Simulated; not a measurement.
According to PBE+D3(BJ) in a plane-wave PAW code, V in the bcc (W type) structure (Im-3m) relaxes to a = 2.950 Å.

Electronic character: metallic (no gap). The magnetic state found is non-magnetic (starting moments vanished).

Measured, for comparison: a (Å) 3.021 [static lattice; 0 K; as given in Daniel Mejia-Rodriguez, S. B. Trickey, Physical review. B. (2018), arXiv:1807.09216] against 2.950. The calculation is for a static lattice.

Symmetry was held in the PBE+D3(BJ) relaxation. The workflow began spin-polarised and lost its moments. The pairwise dispersion correction was not fitted to metals.

Potentials: the later of the program's two PAW sets.
